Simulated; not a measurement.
**Al2H2 (singlet): from Hartree-Fock to the top rungs at distance Al1–Al2 = 2.635 Å, 6-31G**

How much of the correlation energy of Al2H2 (singlet) does each wave-function method recover here?

The runs use an electronic-structure code, Gaussian basis; 6-31G, core rule «outside noble gas», up to 10 orbitals frozen.

To be run: UHF; CCSD(T) on RHF; CCSD(T) on UHF; BCCD(T) on RHF; CISD; CCSDT(Q) on RHF; CCSDT(Q) on UHF; CCSDTQ on RHF; CCSDTQ on UHF; CASSCF and MRCISD+Q, 2 electrons in 2 orbitals; CASSCF and NEVPT2, 2 electrons in 2 orbitals; CASSCF and MRCISD+Q, 8 electrons in 10 orbitals; CASSCF and NEVPT2, 8 electrons in 10 orbitals; Full CI.

### Step 1. The geometry

The geometry derives from a PBE0/def2-TZVP stationary point (not a proven minimum). One bond is set to the value named and the two fragments are kept rigid.

4 atoms, charge 0, spin multiplicity 1.

Atoms are counted from 1 here; the program's logs count them from 0.

Bond lengths: Al1–Al2 2.635 Å, Al1–H3 1.622 Å, Al2–H4 1.622 Å. Angles: Al2–Al1–H3 120.2°, Al1–Al2–H4 120.2°.

In the tables R marks a restricted determinant and U an unrestricted one; 'valence' is the active space of 8 electrons in 10 orbitals; 'pair' is the active space of 2 electrons in 2 orbitals; energies count from the table's Hartree-Fock row.

### Step 2. UHF

in.yaml reads:

```yaml
crystal:
  periodic: [false, false, false]
  atoms:
    - {symbol: Al, position_ang: [0.000000, -0.153504, 1.308389]}
    - {symbol: Al, position_ang: [0.000000, 0.153504, -1.308389]}
    - {symbol: H, position_ang: [0.000000, 1.143898, 2.282516]}
    - {symbol: H, position_ang: [0.000000, -1.143898, -2.282516]}
basis:
  gaussian: {orbitals: 6-31G}
magnetization: {spin_polarized: true, initial_magnetization: 0}
hamiltonian: {xc: hf}
output: {orbitals: {seedname: orbitals}}
```

Launch:

```bash
$ dft run in.yaml --threads 1 --pin off --events-out ev --progress --plain --max-ram 4096MiB --backend cpu
```

Log:

```text
Functional definition: HF
  name "HF"
  cite "Fock, Z. Phys. 61, 126 (1930) doi:10.1007/BF01340294"
  parent pbe
  exchange = exact_x
  correlation = 0
340 factors; integrals over basis functions are off by at most 1.5e-4 eV
mean field evaluation 1: about -13193.2273 eV, gradient 5.2e0 eV
mean field evaluation 2: about -13193.2296 eV, gradient 5.2e0 eV
mean field evaluation 4: about -13193.6970 eV, gradient 3.8e-1 eV
mean field evaluation 8: about -13193.7010 eV, gradient 3.7e-4 eV
mean field evaluation 16: about -13193.9999 eV, gradient 1.5e-1 eV
mean field evaluation 32: about -13193.7724 eV, gradient 1.8e0 eV
mean field evaluation 64: about -13193.8686 eV, gradient 4.3e-1 eV
mean field evaluation 96: about -13193.7010 eV, gradient 2.8e-5 eV
mean field -13194.00188256 eV, -484.8706259685 hartree, gradient 2.6e-5 eV, S^2 0.670431; 5 other end points of the search recorded, 0 dependent functions left out
reference -13194.00188256 eV, -484.8706259685 hartree; 14, 14 occupied and 16, 16 virtual orbitals, 340 factors
Total energy: -13194.00188256 eV, -484.8706259685 hartree
```

It took 0.39 s on 1 thread of AMD EPYC 7R13, shared host.

From the report: ⟨S²⟩ of the determinant 0.670 (pure singlet: 0.00). The determinant of HF (⟨S²⟩ 0.67) is far from a pure spin state, so its energy mixes those of several spin states; that is harmless only where they are near-degenerate.

The unrestricted solution breaks the spin symmetry, so the restricted determinant is unstable here.

### Step 3. CCSD(T) on RHF

in.yaml, as its differences from that of step 2:

```diff
@@ -9,4 +9,4 @@
   gaussian: {orbitals: 6-31G}
-magnetization: {spin_polarized: true, initial_magnetization: 0}
-hamiltonian: {xc: hf}
-output: {orbitals: {seedname: orbitals}}
+magnetization: {spin_polarized: false}
+correlation: {method: ccsd_t, electrons: outside_noble_gas}
+output: {forces: true}
```

Same command.

Log (excerpt; [...] marks lines left out):

```text
Functional definition: HF
  name "HF"
  cite "Fock, Z. Phys. 61, 126 (1930) doi:10.1007/BF01340294"
  parent pbe
[...]
340 factors; integrals over basis functions are off by at most 1.5e-4 eV
[...]
mean field -13193.70104893 eV, -484.8595705364 hartree, gradient 2.1e-6 eV, S^2 0.000000; 1 other end points of the search recorded, 0 dependent functions left out; unrestricted orbitals would lower it
determinant -13193.70104893 eV, -484.8595705364 hartree, with singles and doubles -13196.40390343 eV, -484.9588986071 hartree
determinant -13190.55635343 eV, -484.7440051082 hartree, with singles and doubles -13193.71407677 eV, -484.8600493007 hartree
10 core orbitals not correlated: weight in the atoms' cores, before any rotation towards them, 1.000 or more for the frozen orbitals, at most 0.000 for the correlated occupied ones
reference -13193.70104893 eV, -484.8595705364 hartree; 4, 4 occupied and 16, 16 virtual orbitals, 340 factors
second order -1.83904905 eV of doubles, -0.00000000 eV of singles
cycle   1  -2.70234436 eV  change    5.1e-4 eV  update   8.1e-4
[...]
cycle   8  -2.70190041 eV  change    2.3e-7 eV  update   7.3e-7
perturbative correction -0.06957429 eV, -0.0025568081 hartree
[...]
Total energy: -13196.47252363 eV, -484.9614203531 hartree
Atom 0 at     0.000000    -0.153504     1.308389 Å, force    -0.000000    -0.367009    -0.044951 eV/Å
Atom 1 at     0.000000     0.153504    -1.308389 Å, force    -0.000000     0.367009     0.044951 eV/Å
Atom 2 at     0.000000     1.143898     2.282516 Å, force     0.000000     0.388657     0.349704 eV/Å
Atom 3 at     0.000000    -1.143898    -2.282516 Å, force     0.000000    -0.388657    -0.349704 eV/Å
Dipole moment:    -0.000000     0.000000    -0.000000 e Å
```

Run time: 0.48 s. Hardware: 1 thread of AMD EPYC 7R13, shared host.

From the report: correlation -2.7715 eV; T1 0.030; largest double amplitude 0.24.

### Step 4. CCSD(T) on UHF

in.yaml, as its differences from that of step 3:

```diff
@@ -9,3 +9,3 @@
   gaussian: {orbitals: 6-31G}
-magnetization: {spin_polarized: false}
+magnetization: {spin_polarized: true, initial_magnetization: 0}
 correlation: {method: ccsd_t, electrons: outside_noble_gas}
```

Launched as before.

Log (excerpt; [...] marks lines left out):

```text
Functional definition: HF
  name "HF"
  cite "Fock, Z. Phys. 61, 126 (1930) doi:10.1007/BF01340294"
  parent pbe
[...]
340 factors; integrals over basis functions are off by at most 1.5e-4 eV
[...]
mean field -13194.00188256 eV, -484.8706259685 hartree, gradient 2.0e-6 eV, S^2 0.670433; 15 other end points of the search recorded, 0 dependent functions left out
determinant -13194.00188256 eV, -484.8706259685 hartree, with singles and doubles -13196.34782305 eV, -484.9568376914 hartree
determinant -13193.06275004 eV, -484.8361134847 hartree, with singles and doubles -13195.50422692 eV, -484.9258361054 hartree
determinant -13191.58123482 eV, -484.7816688048 hartree, with singles and doubles -13195.00369712 eV, -484.9074419746 hartree
determinant -13190.78050630 eV, -484.7522425745 hartree, with singles and doubles -13193.27331342 eV, -484.8438515465 hartree
[...]
10 core orbitals not correlated: weight in the atoms' cores, before any rotation towards them, 1.000 or more for the frozen orbitals, at most 0.000 for the correlated occupied ones
reference -13194.00188256 eV, -484.8706259685 hartree; 4, 4 occupied and 16, 16 virtual orbitals, 340 factors
second order -1.43450656 eV of doubles, -0.00000000 eV of singles
cycle   1  -2.34427571 eV  change    1.7e-3 eV  update   7.4e-3
[...]
cycle  18  -2.36610940 eV  change    5.4e-7 eV  update   2.2e-7
perturbative correction -0.08343917 eV, -0.0030663330 hartree
[...]
Total energy: -13196.45143114 eV, -484.9606452182 hartree
Atom 0 at     0.000000    -0.153504     1.308389 Å, force    -0.000000    -0.358321    -0.060501 eV/Å
Atom 1 at     0.000000     0.153504    -1.308389 Å, force    -0.000000     0.358321     0.060501 eV/Å
Atom 2 at     0.000000     1.143898     2.282516 Å, force     0.000000     0.386489     0.353227 eV/Å
Atom 3 at     0.000000    -1.143898    -2.282516 Å, force     0.000000    -0.386489    -0.353227 eV/Å
Dipole moment:     0.000000     0.000000    -0.000000 e Å
```

Run time: 1.9 s. Hardware: 1 thread of AMD EPYC 7R13, shared host.

From the report: ⟨S²⟩ of the determinant 0.670 (pure singlet: 0.00); correlation -2.4495 eV; T1 0.102; largest double amplitude 0.27. The determinant of CCSD(T) (⟨S²⟩ 0.67) is far from a pure spin state, so its energy mixes those of several spin states; high orders of coupled cluster remove much of that, low ones don't.

### Step 5. BCCD(T) on RHF

in.yaml, as its differences from that of step 4:

```diff
@@ -9,4 +9,3 @@
   gaussian: {orbitals: 6-31G}
-magnetization: {spin_polarized: true, initial_magnetization: 0}
-correlation: {method: ccsd_t, electrons: outside_noble_gas}
-output: {forces: true}
+magnetization: {spin_polarized: false}
+correlation: {method: bccd_t, electrons: outside_noble_gas}
```

Same command.

Log (excerpt; [...] marks lines left out):

```text
Functional definition: HF
  name "HF"
  cite "Fock, Z. Phys. 61, 126 (1930) doi:10.1007/BF01340294"
  parent pbe
[...]
340 factors; integrals over basis functions are off by at most 1.5e-4 eV
[...]
mean field -13193.70104893 eV, -484.8595705364 hartree, gradient 2.1e-6 eV, S^2 0.000000; 1 other end points of the search recorded, 0 dependent functions left out; unrestricted orbitals would lower it
determinant -13193.70104893 eV, -484.8595705364 hartree, with singles and doubles -13196.40390343 eV, -484.9588986071 hartree
determinant -13190.55635343 eV, -484.7440051082 hartree, with singles and doubles -13193.71407677 eV, -484.8600493007 hartree
10 core orbitals not correlated: weight in the atoms' cores, before any rotation towards them, 1.000 or more for the frozen orbitals, at most 0.000 for the correlated occupied ones
reference -13193.70104893 eV, -484.8595705364 hartree; 4, 4 occupied and 16, 16 virtual orbitals, 340 factors
second order -1.83904905 eV of doubles, -0.00000000 eV of singles
cycle   1  -2.69744372 eV  change    5.4e-3 eV  update   7.6e-3
[...]
cycle   8  -2.69140929 eV  change   -1.4e-6 eV  update   8.9e-6
perturbative correction -0.07753879 eV, -0.0028494981 hartree
Total energy: -13196.46999701 eV, -484.9613275015 hartree
```

Run time: 0.42 s. Hardware: 1 thread of AMD EPYC 7R13, shared host.

From the report: correlation -2.7689 eV; largest double amplitude 0.24.

### Step 6. CISD

in.yaml, as its differences from that of step 5:

```diff
@@ -9,3 +9,2 @@
   gaussian: {orbitals: 6-31G}
-magnetization: {spin_polarized: false}
-correlation: {method: bccd_t, electrons: outside_noble_gas}
+correlation: {active_space: {ras: {orbitals: [4, 0, 16], electrons: 8, max_holes: 2, max_particles: 2}, fixed_orbitals: true}}
```

Same command.

Log:

```text
Functional definition: HF
  name "HF"
  cite "Fock, Z. Phys. 61, 126 (1930) doi:10.1007/BF01340294"
  parent pbe
  exchange = exact_x
  correlation = 0
340 factors; integrals over basis functions are off by at most 1.5e-4 eV
mean field evaluation 1: about -13193.2273 eV, gradient 7.3e0 eV
mean field evaluation 2: about -13193.2296 eV, gradient 7.3e0 eV
mean field evaluation 4: about -13193.6970 eV, gradient 5.3e-1 eV
mean field evaluation 8: about -13193.7010 eV, gradient 4.7e-4 eV
mean field -13193.70104893 eV, -484.8595705364 hartree, gradient 2.1e-6 eV, S^2 0.000000; 0 other end points of the search recorded, 0 dependent functions left out
reference -13193.70104893 eV, -484.8595705364 hartree; 14, 14 occupied and 16, 16 virtual orbitals, 340 factors
state -13196.20330707 eV, -484.9515268271 hartree
Total energy: -13196.20330707 eV, -484.9515268271 hartree
```

Wall time 0.39 s (1 thread of AMD EPYC 7R13, shared host).

From the report: 1,777 determinants.

### Step 7. CCSDT(Q) on RHF

in.yaml, as its differences from that of step 6:

```diff
@@ -9,2 +9,3 @@
   gaussian: {orbitals: 6-31G}
-correlation: {active_space: {ras: {orbitals: [4, 0, 16], electrons: 8, max_holes: 2, max_particles: 2}, fixed_orbitals: true}}
+magnetization: {spin_polarized: false}
+correlation: {method: ccsdt_q, electrons: outside_noble_gas}
```

Launched as before.

Log (excerpt; [...] marks lines left out):

```text
Functional definition: HF
  name "HF"
  cite "Fock, Z. Phys. 61, 126 (1930) doi:10.1007/BF01340294"
  parent pbe
[...]
611 factors; integrals over basis functions are off by at most 1.9e-7 eV
[...]
mean field -13193.70112033 eV, -484.8595731604 hartree, gradient 2.0e-6 eV, S^2 0.000000; 1 other end points of the search recorded, 0 dependent functions left out; unrestricted orbitals would lower it
determinant -13193.70112033 eV, -484.8595731604 hartree, with singles and doubles -13196.40398051 eV, -484.9589014399 hartree
determinant -13190.55644909 eV, -484.7440086236 hartree, with singles and doubles -13193.71416883 eV, -484.8600526839 hartree
10 core orbitals not correlated: weight in the atoms' cores, before any rotation towards them, 1.000 or more for the frozen orbitals, at most 0.000 for the correlated occupied ones
reference -13193.70112033 eV, -484.8595731604 hartree; 4, 4 occupied and 16, 16 virtual orbitals, 611 factors
second order -1.83908180 eV of doubles, -0.00000000 eV of singles
cycle   1  -2.34101152 eV  change   -5.0e-1 eV  update   9.7e-2
[...]
cycle  16  -2.79917855 eV  change    4.4e-7 eV  update   8.9e-7
perturbative correction -0.00645398 eV, -0.0002371795 hartree
Total energy: -13196.50675286 eV, -484.9626782542 hartree
```

Wall time 0.88 s (1 thread of AMD EPYC 7R13, shared host).

From the report: correlation -2.8056 eV; T1 0.031; largest double amplitude 0.26.

### Step 8. CCSDT(Q) on UHF

in.yaml, as its differences from that of step 7:

```diff
@@ -9,3 +9,3 @@
   gaussian: {orbitals: 6-31G}
-magnetization: {spin_polarized: false}
+magnetization: {spin_polarized: true, initial_magnetization: 0}
 correlation: {method: ccsdt_q, electrons: outside_noble_gas}
```

Launched as before.

Log (excerpt; [...] marks lines left out):

```text
Functional definition: HF
  name "HF"
  cite "Fock, Z. Phys. 61, 126 (1930) doi:10.1007/BF01340294"
  parent pbe
[...]
611 factors; integrals over basis functions are off by at most 1.9e-7 eV
[...]
mean field -13194.00195927 eV, -484.8706287876 hartree, gradient 2.5e-6 eV, S^2 0.670434; 17 other end points of the search recorded, 0 dependent functions left out
determinant -13194.00195927 eV, -484.8706287876 hartree, with singles and doubles -13196.34789981 eV, -484.9568405123 hartree
determinant -13193.06285345 eV, -484.8361172850 hartree, with singles and doubles -13195.50432424 eV, -484.9258396817 hartree
determinant -13191.58130569 eV, -484.7816714090 hartree, with singles and doubles -13195.00380666 eV, -484.9074460001 hartree
determinant -13190.78062679 eV, -484.7522470022 hartree, with singles and doubles -13193.27342531 eV, -484.8438556582 hartree
determinant -13190.66236716 eV, -484.7479010409 hartree, with singles and doubles -13193.67539519 eV, -484.8586277789 hartree
determinant -13190.55644911 eV, -484.7440086245 hartree, with singles and doubles -13193.71294615 eV, -484.8600077511 hartree
determinant -13193.70112033 eV, -484.8595731604 hartree, with singles and doubles -13196.40397478 eV, -484.9589012293 hartree
10 core orbitals not correlated: weight in the atoms' cores, before any rotation towards them, 1.000 or more for the frozen orbitals, at most 0.000 for the correlated occupied ones
reference -13194.00195927 eV, -484.8706287876 hartree; 4, 4 occupied and 16, 16 virtual orbitals, 611 factors
second order -1.43452612 eV of doubles, -0.00000000 eV of singles
cycle   1  -1.85327810 eV  change   -4.2e-1 eV  update   8.1e-2
[...]
cycle  25  -2.49634546 eV  change    3.0e-7 eV  update   1.2e-7
perturbative correction -0.00834408 eV, -0.0003066394 hartree
Total energy: -13196.50664882 eV, -484.9626744306 hartree
```

It took 3.8 s on 1 thread of AMD EPYC 7R13, shared host.

From the report: ⟨S²⟩ of the determinant 0.670 (pure singlet: 0.00); correlation -2.5047 eV; T1 0.120; largest double amplitude 0.33. The determinant of CCSDT(Q) (⟨S²⟩ 0.67) is far from a pure spin state, so its energy mixes those of several spin states; high orders of coupled cluster remove much of that, low ones don't.

### Step 9. CCSDTQ on RHF

in.yaml, as its differences from that of step 8:

```diff
@@ -9,3 +9,3 @@
   gaussian: {orbitals: 6-31G}
-magnetization: {spin_polarized: true, initial_magnetization: 0}
-correlation: {method: ccsdt_q, electrons: outside_noble_gas}
+magnetization: {spin_polarized: false}
+correlation: {method: ccsdtq, electrons: outside_noble_gas}
```

The command is unchanged.

Log (excerpt; [...] marks lines left out):

```text
Functional definition: HF
  name "HF"
  cite "Fock, Z. Phys. 61, 126 (1930) doi:10.1007/BF01340294"
  parent pbe
[...]
611 factors; integrals over basis functions are off by at most 1.9e-7 eV
[...]
mean field -13193.70112033 eV, -484.8595731604 hartree, gradient 2.0e-6 eV, S^2 0.000000; 1 other end points of the search recorded, 0 dependent functions left out; unrestricted orbitals would lower it
determinant -13193.70112033 eV, -484.8595731604 hartree, with singles and doubles -13196.40398051 eV, -484.9589014399 hartree
determinant -13190.55644909 eV, -484.7440086236 hartree, with singles and doubles -13193.71416883 eV, -484.8600526839 hartree
10 core orbitals not correlated: weight in the atoms' cores, before any rotation towards them, 1.000 or more for the frozen orbitals, at most 0.000 for the correlated occupied ones
reference -13193.70112033 eV, -484.8595731604 hartree; 4, 4 occupied and 16, 16 virtual orbitals, 611 factors
second order -1.83908180 eV of doubles, -0.00000000 eV of singles
cycle   1  -2.34101167 eV  change   -5.0e-1 eV  update   9.7e-2
[...]
cycle  18  -2.80721142 eV  change    5.7e-8 eV  update   7.9e-7
Total energy: -13196.50833175 eV, -484.9627362772 hartree
```

It took 4.7 s on 1 thread of AMD EPYC 7R13, shared host.

From the report: correlation -2.8072 eV; T1 0.031; largest double amplitude 0.26.

### Step 10. CCSDTQ on UHF

in.yaml, as its differences from that of step 9:

```diff
@@ -9,3 +9,3 @@
   gaussian: {orbitals: 6-31G}
-magnetization: {spin_polarized: false}
+magnetization: {spin_polarized: true, initial_magnetization: 0}
 correlation: {method: ccsdtq, electrons: outside_noble_gas}
```

Launch:

```bash
$ dft run in.yaml --threads 2 --pin off --events-out ev --progress --plain --max-ram 24576MiB --backend cuda --devices 0, --max-vram 18GiB
```

Log (excerpt; [...] marks lines left out):

```text
Functional definition: HF
  name "HF"
  cite "Fock, Z. Phys. 61, 126 (1930) doi:10.1007/BF01340294"
  parent pbe
[...]
611 factors; integrals over basis functions are off by at most 1.9e-7 eV
[...]
mean field -13194.00195928 eV, -484.8706287876 hartree, gradient 2.8e-6 eV, S^2 0.670434; 15 other end points of the search recorded, 0 dependent functions left out
determinant -13194.00195928 eV, -484.8706287876 hartree, with singles and doubles -13196.34789822 eV, -484.9568404538 hartree
determinant -13193.06285345 eV, -484.8361172850 hartree, with singles and doubles -13195.50432201 eV, -484.9258395997 hartree
determinant -13191.58130569 eV, -484.7816714090 hartree, with singles and doubles -13195.00379766 eV, -484.9074456694 hartree
determinant -13190.78062683 eV, -484.7522470038 hartree, with singles and doubles -13193.27327399 eV, -484.8438500973 hartree
determinant -13190.66236716 eV, -484.7479010409 hartree, with singles and doubles -13193.67539321 eV, -484.8586277060 hartree
determinant -13190.55644909 eV, -484.7440086236 hartree, with singles and doubles -13193.71294398 eV, -484.8600076715 hartree
determinant -13193.70112033 eV, -484.8595731604 hartree, with singles and doubles -13196.40397554 eV, -484.9589012573 hartree
10 core orbitals not correlated: weight in the atoms' cores, before any rotation towards them, 1.000 or more for the frozen orbitals, at most 0.000 for the correlated occupied ones
reference -13194.00195928 eV, -484.8706287876 hartree; 4, 4 occupied and 16, 16 virtual orbitals, 611 factors
second order -1.43452619 eV of doubles, -0.00000000 eV of singles
cycle   1  -1.85327873 eV  change   -4.2e-1 eV  update   8.1e-2
[...]
cycle  23  -2.50622425 eV  change    5.0e-7 eV  update   7.7e-7
Total energy: -13196.50818352 eV, -484.9627308300 hartree
```

Run time: 18 s. Hardware: 1 × H100 (card shared with other runs) with 2 threads of AMD EPYC 7R13, shared host; peak host memory 0.81 GiB.

From the report: ⟨S²⟩ of the determinant 0.670 (pure singlet: 0.00); correlation -2.5062 eV; T1 0.122; largest double amplitude 0.34. The determinant of CCSDTQ (⟨S²⟩ 0.67) is far from a pure spin state, so its energy mixes those of several spin states; high orders of coupled cluster remove much of that, low ones don't.

### Step 11. CASSCF and MRCISD+Q, 2 electrons in 2 orbitals

in.yaml, as its differences from that of step 10:

```diff
@@ -9,3 +9,2 @@
   gaussian: {orbitals: 6-31G}
-magnetization: {spin_polarized: true, initial_magnetization: 0}
-correlation: {method: ccsdtq, electrons: outside_noble_gas}
+correlation: {method: fic_mrcisd_q, electrons: outside_noble_gas, active_space: {window: {electrons: 2, orbitals: 2}}}
```

Launch:

```bash
$ dft run in.yaml --threads 1 --pin off --events-out ev --progress --plain --max-ram 4096MiB --backend cpu
```

Log (excerpt; [...] marks lines left out):

```text
Functional definition: HF
  name "HF"
  cite "Fock, Z. Phys. 61, 126 (1930) doi:10.1007/BF01340294"
  parent pbe
[...]
340 factors; integrals over basis functions are off by at most 1.5e-4 eV
[...]
mean field -13193.70104893 eV, -484.8595705364 hartree, gradient 2.1e-6 eV, S^2 0.000000; 0 other end points of the search recorded, 0 dependent functions left out; unrestricted orbitals would lower it
reference -13193.70104893 eV, -484.8595705364 hartree; 14, 14 occupied and 16, 16 virtual orbitals, 340 factors
state -13194.38886926 eV, -484.8848474672 hartree
contracted CI cycle   1: correlation 0.00000000 eV, 0.0000000000 hartree, residual 8.02e0 eV
contracted CI cycle   2: correlation -1.85842597 eV, -0.0682958946 hartree, residual 1.42e0 eV
contracted CI cycle   3: correlation -1.94211975 eV, -0.0713715843 hartree, residual 4.61e-1 eV
contracted CI cycle   4: correlation -1.94983808 eV, -0.0716552278 hartree, residual 1.53e-1 eV
contracted CI cycle   5: correlation -1.95089067 eV, -0.0716939096 hartree, residual 7.24e-2 eV
contracted CI cycle   6: correlation -1.95115974 eV, -0.0717037980 hartree, residual 3.96e-2 eV
contracted CI cycle   7: correlation -1.95124082 eV, -0.0717067777 hartree, residual 2.13e-2 eV
contracted CI cycle   8: correlation -1.95126099 eV, -0.0717075188 hartree, residual 9.34e-3 eV
contracted CI cycle   9: correlation -1.95126437 eV, -0.0717076431 hartree, residual 3.54e-3 eV
contracted CI cycle  10: correlation -1.95126484 eV, -0.0717076604 hartree, residual 1.23e-3 eV
state -13194.38886926 eV, -484.8848474672 hartree; corrected -13196.49381140 eV, -484.9622026640 hartree
Total energy: -13196.49381140 eV, -484.9622026640 hartree
```

It took 0.63 s on 1 thread of AMD EPYC 7R13, shared host.

From the report: 2 determinants; active occupations 1.79, 0.21.

[end of part 1 of 2]
